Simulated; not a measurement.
With DFT-r²SCAN with PAW potentials, CdTe in the zinc blende structure (F-43m) relaxes to a = 6.559 Å. Cd has 4 nearest neighbours from 2.84 Å (tetrahedral); Te has 4 nearest neighbours from 2.84 Å (tetrahedral). Its formation energy from the elements is -0.57 eV/atom, with no fitted shifts.

The Kohn–Sham gap is 1.16 eV (direct). The valence maximum lies at Γ and the conduction minimum at Γ. The screened hybrid HSE06 puts the gap at 1.51 eV. Gap from r²SCAN with spin–orbit coupling: 0.90 eV. Electrons at the band edge weigh 0.090 mₑ (isotropic).

The bulk modulus is 40.3 GPa. The relaxed-ion elastic constants in GPa are C11 = 51.5, C12 = 34.7, C44 = 19.9. The elastic constants imply a Debye temperature near 161 K. Without the LO–TO term the highest mode at Γ lies at 136 cm⁻¹. Bader charges are Cd +0.62, Te -0.62 e.

Measured, for comparison: gap (eV) 1.63 [direct; static lattice; as given in Anna Miglio, Véronique Brousseau-Couture, Emile Godbout et al., npj Computational Materials (2020), arXiv:2011.12765] against 1.16 (0.90 with spin–orbit coupling); HSE06 1.51; a (Å) 6.480 [room temperature; as given in M J Lucero, T M Henderson, G E Scuseria, Journal of Physics Condensed Matter (2012), arXiv:1111.4515] against 6.559; B₀ (GPa) 43.7 [room temperature; as given in arXiv:2303.01780] against 40.3. The calculation is for a static lattice.

The cell was relaxed with r²SCAN under the symmetry of its start. The references are the lowest solids computed at this level, not always the standard phases. Scalar-relativistic: spin–orbit coupling is off unless named, which matters more the heavier the elements.

Potentials: the earlier of the program's two PAW sets. The files were generated under PBE; for other functionals the program regenerates the frozen cores, and for LDA and PBEsol the local potential too.
